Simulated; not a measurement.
# NH3 with CH3NO: structure and interaction energy, part 3 of 4

Gaussian basis. Earlier steps stand in the parts before.

**15. CCSD(T)/def2-TZVPPD**

The inputs:

ab/in.yaml

```yaml
crystal:
  periodic: [false, false, false]
  atoms:
    - {symbol: N, position_ang: [0.176401, -0.336899, -1.744039]}
    - {symbol: H, position_ang: [-0.567305, -0.588412, -2.383188]}
    - {symbol: H, position_ang: [-0.037575, 0.584207, -1.364833]}
    - {symbol: H, position_ang: [1.027333, -0.257772, -2.286735]}
    - {symbol: N, position_ang: [0.046800, -0.565408, 1.160079]}
    - {symbol: C, position_ang: [-0.236270, 0.718312, 1.426667]}
    - {symbol: O, position_ang: [-0.367033, 1.593082, 0.593041]}
    - {symbol: H, position_ang: [0.164886, -0.847084, 0.183503]}
    - {symbol: H, position_ang: [0.138757, -1.228054, 1.907600]}
    - {symbol: H, position_ang: [-0.345993, 0.928030, 2.507805]}
basis:
  gaussian: {orbitals: "def2-TZVPPD.json"}
correlation: {method: ccsd_t}
```

a/in.yaml

```yaml
crystal:
  periodic: [false, false, false]
  atoms:
    - {symbol: N, position_ang: [0.176401, -0.336899, -1.744039]}
    - {symbol: H, position_ang: [-0.567305, -0.588412, -2.383188]}
    - {symbol: H, position_ang: [-0.037575, 0.584207, -1.364833]}
    - {symbol: H, position_ang: [1.027333, -0.257772, -2.286735]}
basis:
  gaussian:
    orbitals: "def2-TZVPPD.json"
    ghost_atoms:
      - {symbol: N, position_ang: [0.046800, -0.565408, 1.160079]}
      - {symbol: C, position_ang: [-0.236270, 0.718312, 1.426667]}
      - {symbol: O, position_ang: [-0.367033, 1.593082, 0.593041]}
      - {symbol: H, position_ang: [0.164886, -0.847084, 0.183503]}
      - {symbol: H, position_ang: [0.138757, -1.228054, 1.907600]}
      - {symbol: H, position_ang: [-0.345993, 0.928030, 2.507805]}
correlation: {method: ccsd_t}
```

b/in.yaml

```yaml
crystal:
  periodic: [false, false, false]
  atoms:
    - {symbol: N, position_ang: [0.046800, -0.565408, 1.160079]}
    - {symbol: C, position_ang: [-0.236270, 0.718312, 1.426667]}
    - {symbol: O, position_ang: [-0.367033, 1.593082, 0.593041]}
    - {symbol: H, position_ang: [0.164886, -0.847084, 0.183503]}
    - {symbol: H, position_ang: [0.138757, -1.228054, 1.907600]}
    - {symbol: H, position_ang: [-0.345993, 0.928030, 2.507805]}
basis:
  gaussian:
    orbitals: "def2-TZVPPD.json"
    ghost_atoms:
      - {symbol: N, position_ang: [0.176401, -0.336899, -1.744039]}
      - {symbol: H, position_ang: [-0.567305, -0.588412, -2.383188]}
      - {symbol: H, position_ang: [-0.037575, 0.584207, -1.364833]}
      - {symbol: H, position_ang: [1.027333, -0.257772, -2.286735]}
correlation: {method: ccsd_t}
```

The same command starts each run, in its folder.

On the command line:

```bash
> dft run in.yaml --threads 4 --pin off --events-out ev --progress --plain --max-ram 9574MiB
```

Log of ab, cut to the lines that bear on the results:

```text
Functional definition: HF
  name "HF"
  cite "Fock, Z. Phys. 61, 126 (1930) doi:10.1007/BF01340294"
  parent pbe
[...]
1479 factors; integrals over basis functions are off by at most 8.3e-4 eV
[...]
mean field -6129.09025755 eV, -225.2399125185 hartree, gradient 2.8e-6 eV, S^2 0.000000; 0 other end points of the search recorded, 0 dependent functions left out
4 core orbitals not correlated: weight in the atoms' cores, before any rotation towards them, 1.000 or more for the frozen orbitals, at most 0.000 for the correlated occupied ones
reference -6129.09025755 eV, -225.2399125185 hartree; 13, 13 occupied and 236, 236 virtual orbitals, 1479 factors
second order -23.07007286 eV of doubles, -0.00000000 eV of singles
cycle   1  -22.98467305 eV  change    8.5e-2 eV  update   1.1e-1
[...]
cycle  10  -23.65046108 eV  change   -2.6e-5 eV  update   1.4e-5
perturbative correction -0.95871479 eV, -0.0352321185 hartree
Total energy: -6153.69943342 eV, -226.1442830509 hartree
```

a printed, cut to the lines that bear on the results:

```text
[... 4 set-up lines as earlier in the session ...]
[...]
1487 factors; integrals over basis functions are off by at most 8.2e-4 eV
[...]
mean field -1529.87519290 eV, -56.2218763525 hartree, gradient 4.9e-7 eV, S^2 0.000000; 0 other end points of the search recorded, 0 dependent functions left out
1 core orbitals not correlated: weight in the atoms' cores, before any rotation towards them, 1.000 or more for the frozen orbitals, at most 0.000 for the correlated occupied ones
reference -1529.87519290 eV, -56.2218763525 hartree; 4, 4 occupied and 248, 248 virtual orbitals, 1487 factors
second order -6.45173656 eV of doubles, -0.00000000 eV of singles
cycle   1  -6.62434922 eV  change   -1.7e-1 eV  update   4.2e-2
[...]
cycle   9  -6.78173492 eV  change   -2.1e-7 eV  update   9.6e-6
perturbative correction -0.21803872 eV, -0.0080127751 hartree
Total energy: -1536.87496654 eV, -56.4791132892 hartree
```

Log of b, cut to the lines that bear on the results:

```text
[... 4 set-up lines as earlier in the session ...]
[...]
1482 factors; integrals over basis functions are off by at most 8.3e-4 eV
[...]
mean field -4598.98859447 eV, -169.0097135405 hartree, gradient 3.2e-6 eV, S^2 0.000000; 0 other end points of the search recorded, 0 dependent functions left out
3 core orbitals not correlated: weight in the atoms' cores, before any rotation towards them, 1.000 or more for the frozen orbitals, at most 0.000 for the correlated occupied ones
reference -4598.98859447 eV, -169.0097135405 hartree; 9, 9 occupied and 241, 241 virtual orbitals, 1482 factors
second order -16.49153603 eV of doubles, -0.00000000 eV of singles
cycle   1  -16.25447672 eV  change    2.4e-1 eV  update   1.0e-1
[...]
cycle  11  -16.76857979 eV  change    2.2e-5 eV  update   6.5e-6
perturbative correction -0.71721656 eV, -0.0263572226 hartree
Total energy: -4616.47439082 eV, -169.6523047041 hartree
```

Times: 33 s (ab), 12 s (a), 21 s (b) on 4 threads of Intel Xeon 6975P-C, shared host; peak memory 6.3 GiB.

Interaction energy, ab − a − b: -350 meV.

**16. MP2/def2-QZVPPD**

Changes to ab/in.yaml since step 15:

```diff
@@ -14,3 +14,3 @@
 basis:
-  gaussian: {orbitals: "def2-TZVPPD.json"}
-correlation: {method: ccsd_t}
+  gaussian: {orbitals: "def2-QZVPPD.json"}
+correlation: {method: mp2}
```

Changes to a/in.yaml since step 15:

```diff
@@ -9,3 +9,3 @@
   gaussian:
-    orbitals: "def2-TZVPPD.json"
+    orbitals: "def2-QZVPPD.json"
     ghost_atoms:
@@ -17,2 +17,2 @@
       - {symbol: H, position_ang: [-0.345993, 0.928030, 2.507805]}
-correlation: {method: ccsd_t}
+correlation: {method: mp2}
```

Changes to b/in.yaml since step 15:

```diff
@@ -11,3 +11,3 @@
   gaussian:
-    orbitals: "def2-TZVPPD.json"
+    orbitals: "def2-QZVPPD.json"
     ghost_atoms:
@@ -17,2 +17,2 @@
       - {symbol: H, position_ang: [1.027333, -0.257772, -2.286735]}
-correlation: {method: ccsd_t}
+correlation: {method: mp2}
```

One command serves all of them, each in its own folder.

On the command line:

```bash
> dft run in.yaml --threads 4 --pin off --events-out ev --progress --plain --max-ram 9574MiB
```

Output in ab, cut to the lines that bear on the results:

```text
[... 4 set-up lines as earlier in the session ...]
[...]
2630 factors; integrals over basis functions are off by at most 9.9e-4 eV
[...]
mean field -6129.35337916 eV, -225.2495820591 hartree, gradient 1.5e-6 eV, S^2 0.000000; 0 other end points of the search recorded, 0 dependent functions left out
4 core orbitals not correlated: weight in the atoms' cores, before any rotation towards them, 1.000 or more for the frozen orbitals, at most 0.000 for the correlated occupied ones
reference -6129.35337916 eV, -225.2495820591 hartree; 13, 13 occupied and 436, 436 virtual orbitals, 2630 factors
second order -24.63148865 eV of doubles, -0.00000000 eV of singles
Total energy: -6153.98486781 eV, -226.1547725713 hartree
```

a printed, cut to the lines that bear on the results:

```text
[... 4 set-up lines as earlier in the session ...]
[...]
2630 factors; integrals over basis functions are off by at most 1.0e-3 eV
[...]
mean field -1529.94421286 eV, -56.2244127893 hartree, gradient 6.5e-7 eV, S^2 0.000000; 0 other end points of the search recorded, 0 dependent functions left out
1 core orbitals not correlated: weight in the atoms' cores, before any rotation towards them, 1.000 or more for the frozen orbitals, at most 0.000 for the correlated occupied ones
reference -1529.94421286 eV, -56.2244127893 hartree; 4, 4 occupied and 448, 448 virtual orbitals, 2630 factors
second order -6.86095156 eV of doubles, -0.00000000 eV of singles
Total energy: -1536.80516443 eV, -56.4765481087 hartree
```

b printed, cut to the lines that bear on the results:

```text
[... 4 set-up lines as earlier in the session ...]
[...]
2630 factors; integrals over basis functions are off by at most 9.9e-4 eV
[...]
mean field -4599.18191017 eV, -169.0168177614 hartree, gradient 3.0e-6 eV, S^2 0.000000; 0 other end points of the search recorded, 0 dependent functions left out
3 core orbitals not correlated: weight in the atoms' cores, before any rotation towards them, 1.000 or more for the frozen orbitals, at most 0.000 for the correlated occupied ones
reference -4599.18191017 eV, -169.0168177614 hartree; 9, 9 occupied and 441, 441 virtual orbitals, 2630 factors
second order -17.62768772 eV of doubles, -0.00000000 eV of singles
Total energy: -4616.80959789 eV, -169.6646233366 hartree
```

They took 9 s (ab), 6.5 s (a), 8 s (b) on 4 threads of Intel Xeon 6975P-C, shared host; peak memory 2.6 GiB.

E(ab) − E(a) − E(b) = -370 meV.

**17. Hartree-Fock/STO-3G**

Changes to ab/in.yaml since step 16:

```diff
@@ -14,3 +14,3 @@
 basis:
-  gaussian: {orbitals: "def2-QZVPPD.json"}
-correlation: {method: mp2}
+  gaussian: {orbitals: STO-3G}
+hamiltonian: {xc: hf}
```

Changes to a/in.yaml since step 16:

```diff
@@ -9,3 +9,3 @@
   gaussian:
-    orbitals: "def2-QZVPPD.json"
+    orbitals: STO-3G
     ghost_atoms:
@@ -17,2 +17,2 @@
       - {symbol: H, position_ang: [-0.345993, 0.928030, 2.507805]}
-correlation: {method: mp2}
+hamiltonian: {xc: hf}
```

Changes to b/in.yaml since step 16:

```diff
@@ -11,3 +11,3 @@
   gaussian:
-    orbitals: "def2-QZVPPD.json"
+    orbitals: STO-3G
     ghost_atoms:
@@ -17,2 +17,2 @@
       - {symbol: H, position_ang: [1.027333, -0.257772, -2.286735]}
-correlation: {method: mp2}
+hamiltonian: {xc: hf}
```

Each run has its own folder and the same command.

On the command line:

```bash
> dft run in.yaml --threads 4 --pin off --events-out ev --progress --plain --max-ram 9574MiB
```

ab printed, cut to the lines that bear on the results:

```text
[... 4 set-up lines as earlier in the session ...]
[...]
362 factors; integrals over basis functions are off by at most 3.6e-5 eV
[...]
mean field -6044.99274403 eV, -222.1493858999 hartree, gradient 1.0e-5 eV, S^2 0.000000; 0 other end points of the search recorded, 0 dependent functions left out
reference -6044.99274403 eV, -222.1493858999 hartree; 17, 17 occupied and 9, 9 virtual orbitals, 362 factors
Total energy: -6044.99274403 eV, -222.1493858999 hartree
```

Log of a, cut to the lines that bear on the results:

```text
[... 4 set-up lines as earlier in the session ...]
[...]
282 factors; integrals over basis functions are off by at most 2.6e-3 eV
[...]
mean field -1509.10961477 eV, -55.4587554315 hartree, gradient 5.4e-5 eV, S^2 0.000000; 0 other end points of the search recorded, 0 dependent functions left out
reference -1509.10961477 eV, -55.4587554315 hartree; 5, 5 occupied and 21, 21 virtual orbitals, 282 factors
Total energy: -1509.10961477 eV, -55.4587554315 hartree
```

b printed, cut to the lines that bear on the results:

```text
[... 4 set-up lines as earlier in the session ...]
[...]
333 factors; integrals over basis functions are off by at most 2.6e-3 eV
[...]
mean field -4535.76179725 eV, -166.6861715990 hartree, gradient 7.0e-6 eV, S^2 0.000000; 0 other end points of the search recorded, 0 dependent functions left out
reference -4535.76179725 eV, -166.6861715990 hartree; 12, 12 occupied and 14, 14 virtual orbitals, 333 factors
Total energy: -4535.76179725 eV, -166.6861715990 hartree
```

Times: 0.1 s (ab), 0.05 s (a), 0.05 s (b) on 4 threads of Intel Xeon 6975P-C, shared host.

E(ab) − E(a) − E(b) = -121 meV.

**18. PBE-D4/STO-3G**

Each input of step 17 (ab, a, b) changes in the same lines:

```diff
-hamiltonian: {xc: hf}
+hamiltonian: {xc: pbe, dispersion: d4}
```

The same command starts each run, in its folder.

On the command line:

```bash
> dft run in.yaml --threads 4 --pin off --events-out ev --progress --plain --max-ram 9574MiB
```

ab printed, cut to the lines that bear on the results:

```text
[... 4 set-up lines as earlier in the session ...]
[...]
362 factors; integrals over basis functions are off by at most 3.6e-5 eV
[...]
mean field -6071.92677149 eV, -223.1391931524 hartree, gradient 4.8e-5 eV, S^2 0.000000; 0 other end points of the search recorded, 0 dependent functions left out
reference -6071.92679471 eV, -223.1391940058 hartree; 17, 17 occupied and 9, 9 virtual orbitals, 362 factors
Total energy: -6072.04881108 eV, -223.1436780247 hartree
```

Output in a, cut to the lines that bear on the results:

```text
[... 4 set-up lines as earlier in the session ...]
[...]
282 factors; integrals over basis functions are off by at most 2.6e-3 eV
[...]
mean field -1516.05108310 eV, -55.7138496876 hartree, gradient 7.4e-5 eV, S^2 0.000000; 0 other end points of the search recorded, 0 dependent functions left out
reference -1516.05110087 eV, -55.7138503407 hartree; 5, 5 occupied and 21, 21 virtual orbitals, 282 factors
Total energy: -1516.06248041 eV, -55.7142685310 hartree
```

b printed, cut to the lines that bear on the results:

```text
[... 4 set-up lines as earlier in the session ...]
[...]
333 factors; integrals over basis functions are off by at most 2.6e-3 eV
[...]
mean field -4555.45540141 eV, -167.4098982034 hartree, gradient 2.4e-5 eV, S^2 0.000000; 0 other end points of the search recorded, 0 dependent functions left out
reference -4555.45541928 eV, -167.4098988600 hartree; 12, 12 occupied and 14, 14 virtual orbitals, 333 factors
Total energy: -4555.51539825 eV, -167.4121030465 hartree
```

They took 0.2 s (ab), 0.15 s (a), 0.15 s (b) on 4 threads of Intel Xeon 6975P-C, shared host.

Interaction energy, ab − a − b: -471 meV.

**19. B3LYP-D4/6-31G**

Changes to ab/in.yaml since step 18:

```diff
@@ -14,3 +14,3 @@
 basis:
-  gaussian: {orbitals: STO-3G}
-hamiltonian: {xc: pbe, dispersion: d4}
+  gaussian: {orbitals: 6-31G}
+hamiltonian: {xc: {name: B3LYP}, dispersion: d4}
```

Changes to a/in.yaml since step 18:

```diff
@@ -9,3 +9,3 @@
   gaussian:
-    orbitals: STO-3G
+    orbitals: 6-31G
     ghost_atoms:
@@ -17,2 +17,2 @@
       - {symbol: H, position_ang: [-0.345993, 0.928030, 2.507805]}
-hamiltonian: {xc: pbe, dispersion: d4}
+hamiltonian: {xc: {name: B3LYP}, dispersion: d4}
```

Changes to b/in.yaml since step 18:

```diff
@@ -11,3 +11,3 @@
   gaussian:
-    orbitals: STO-3G
+    orbitals: 6-31G
     ghost_atoms:
@@ -17,2 +17,2 @@
       - {symbol: H, position_ang: [1.027333, -0.257772, -2.286735]}
-hamiltonian: {xc: pbe, dispersion: d4}
+hamiltonian: {xc: {name: B3LYP}, dispersion: d4}
```

One command serves all of them, each in its own folder.

On the command line:

```bash
> dft run in.yaml --threads 4 --pin off --events-out ev --progress --plain --max-ram 9574MiB
```

Log of ab, cut to the lines that bear on the results:

```text
[... 6 set-up lines as earlier in the session ...]
[...]
658 factors; integrals over basis functions are off by at most 2.6e-4 eV
[...]
mean field -6160.30013271 eV, -226.3868542758 hartree, gradient 5.2e-5 eV, S^2 0.000000; 0 other end points of the search recorded, 0 dependent functions left out
reference -6160.30031815 eV, -226.3868610903 hartree; 17, 17 occupied and 31, 31 virtual orbitals, 658 factors
Total energy: -6160.49245073 eV, -226.3939218325 hartree
```

a printed, cut to the lines that bear on the results:

```text
[... 6 set-up lines as earlier in the session ...]
[...]
546 factors; integrals over basis functions are off by at most 1.4e-3 eV
[...]
mean field -1538.28971705 eV, -56.5311044114 hartree, gradient 2.7e-5 eV, S^2 0.000000; 0 other end points of the search recorded, 0 dependent functions left out
reference -1538.28985839 eV, -56.5311096054 hartree; 5, 5 occupied and 43, 43 virtual orbitals, 546 factors
Total energy: -1538.30792169 eV, -56.5317734197 hartree
```

Output in b, cut to the lines that bear on the results:

```text
[... 6 set-up lines as earlier in the session ...]
[...]
610 factors; integrals over basis functions are off by at most 7.3e-4 eV
[...]
mean field -4621.53056261 eV, -169.8381155902 hartree, gradient 3.0e-5 eV, S^2 0.000000; 0 other end points of the search recorded, 0 dependent functions left out
reference -4621.53072328 eV, -169.8381214945 hartree; 12, 12 occupied and 36, 36 virtual orbitals, 610 factors
Total energy: -4621.62714553 eV, -169.8416649469 hartree
```

They took 0.3 s (ab), 0.2 s (a), 0.25 s (b) on 4 threads of Intel Xeon 6975P-C, shared host.

Interaction energy, ab − a − b: -557 meV.

**20. SPW92/def2-SVP**

Changes to ab/in.yaml since step 19:

```diff
@@ -14,3 +14,3 @@
 basis:
-  gaussian: {orbitals: 6-31G}
-hamiltonian: {xc: {name: B3LYP}, dispersion: d4}
+  gaussian: {orbitals: def2-SVP}
+hamiltonian: {xc: lda}
```

Changes to a/in.yaml since step 19:

```diff
@@ -9,3 +9,3 @@
   gaussian:
-    orbitals: 6-31G
+    orbitals: def2-SVP
     ghost_atoms:
@@ -17,2 +17,2 @@
       - {symbol: H, position_ang: [-0.345993, 0.928030, 2.507805]}
-hamiltonian: {xc: {name: B3LYP}, dispersion: d4}
+hamiltonian: {xc: lda}
```

Changes to b/in.yaml since step 19:

```diff
@@ -11,3 +11,3 @@
   gaussian:
-    orbitals: 6-31G
+    orbitals: def2-SVP
     ghost_atoms:
@@ -17,2 +17,2 @@
       - {symbol: H, position_ang: [1.027333, -0.257772, -2.286735]}
-hamiltonian: {xc: {name: B3LYP}, dispersion: d4}
+hamiltonian: {xc: lda}
```

The same command starts each run, in its folder.

On the command line:

```bash
> dft run in.yaml --threads 4 --pin off --events-out ev --progress --plain --max-ram 9574MiB
```

Log of ab, cut to the lines that bear on the results:

```text
Functional definition: SPW92
  name "SPW92"
  cite "Dirac, Proc. Camb. Phil. Soc. 26, 376 (1930) doi:10.1017/S0305004100016108"
  cite "Slater, Phys. Rev. 81, 385 (1951) doi:10.1103/PhysRev.81.385"
  cite "Perdew & Wang, Phys. Rev. B 45, 13244 (1992) doi:10.1103/PhysRevB.45.13244"
[...]
993 factors; their error is unknown
[...]
mean field -6108.15368593 eV, -224.4705077027 hartree, gradient 6.3e-5 eV, S^2 0.000000; 0 other end points of the search recorded, 0 dependent functions left out
reference -6108.15371581 eV, -224.4705088006 hartree; 17, 17 occupied and 69, 69 virtual orbitals, 993 factors
Total energy: -6108.15371581 eV, -224.4705088006 hartree
```

Output in a, cut to the lines that bear on the results:

```text
[... 5 set-up lines as earlier in the session ...]
[...]
782 factors; their error is unknown
[...]
mean field -1524.54182845 eV, -56.0258788241 hartree, gradient 9.3e-6 eV, S^2 0.000000; 0 other end points of the search recorded, 0 dependent functions left out
reference -1524.54185639 eV, -56.0258798508 hartree; 5, 5 occupied and 81, 81 virtual orbitals, 782 factors
Total energy: -1524.54185639 eV, -56.0258798508 hartree
```

Log of b, cut to the lines that bear on the results:

```text
[... 5 set-up lines as earlier in the session ...]
[...]
876 factors; their error is unknown
[...]
mean field -4582.98616657 eV, -168.4216351620 hartree, gradient 8.1e-5 eV, S^2 0.000000; 0 other end points of the search recorded, 0 dependent functions left out
reference -4582.98619200 eV, -168.4216360965 hartree; 12, 12 occupied and 74, 74 virtual orbitals, 876 factors
Total energy: -4582.98619200 eV, -168.4216360965 hartree
```

Wall times: 0.2 s (ab), 0.2 s (a), 0.2 s (b) on 4 threads of Intel Xeon 6975P-C, shared host.

E(ab) − E(a) − E(b) = -626 meV.

**21. PBE-D4/def2-SVP**

The same edit goes into each in.yaml of step 20 (ab, a, b):

```diff
-hamiltonian: {xc: lda}
+hamiltonian: {xc: pbe, dispersion: d4}
```

One command serves all of them, each in its own folder.

On the command line:

```bash
> dft run in.yaml --threads 4 --pin off --events-out ev --progress --plain --max-ram 9574MiB
```

ab printed, cut to the lines that bear on the results:

```text
[... 4 set-up lines as earlier in the session ...]
[...]
993 factors; their error is unknown
[...]
mean field -6150.60218759 eV, -226.0304613659 hartree, gradient 6.5e-5 eV, S^2 0.000000; 0 other end points of the search recorded, 0 dependent functions left out
reference -6150.60221946 eV, -226.0304625373 hartree; 17, 17 occupied and 69, 69 virtual orbitals, 993 factors
Total energy: -6150.72423583 eV, -226.0349465562 hartree
```

Log of a, cut to the lines that bear on the results:

```text
[... 4 set-up lines as earlier in the session ...]
[...]
782 factors; their error is unknown
[...]
mean field -1535.70599501 eV, -56.4361543776 hartree, gradient 7.3e-6 eV, S^2 0.000000; 0 other end points of the search recorded, 0 dependent functions left out
reference -1535.70602445 eV, -56.4361554597 hartree; 5, 5 occupied and 81, 81 virtual orbitals, 782 factors
Total energy: -1535.71740399 eV, -56.4365736500 hartree
```

b printed, cut to the lines that bear on the results:

```text
[... 4 set-up lines as earlier in the session ...]
[...]
876 factors; their error is unknown
[...]
mean field -4614.49668920 eV, -169.5796255100 hartree, gradient 8.3e-5 eV, S^2 0.000000; 0 other end points of the search recorded, 0 dependent functions left out
reference -4614.49671629 eV, -169.5796265054 hartree; 12, 12 occupied and 74, 74 virtual orbitals, 876 factors
Total energy: -4614.55669526 eV, -169.5818306919 hartree
```

Wall times: 0.3 s (ab), 0.25 s (a), 0.3 s (b) on 4 threads of Intel Xeon 6975P-C, shared host.

Interaction energy, ab − a − b: -450 meV.

(Part 3 of 4 ends here.)
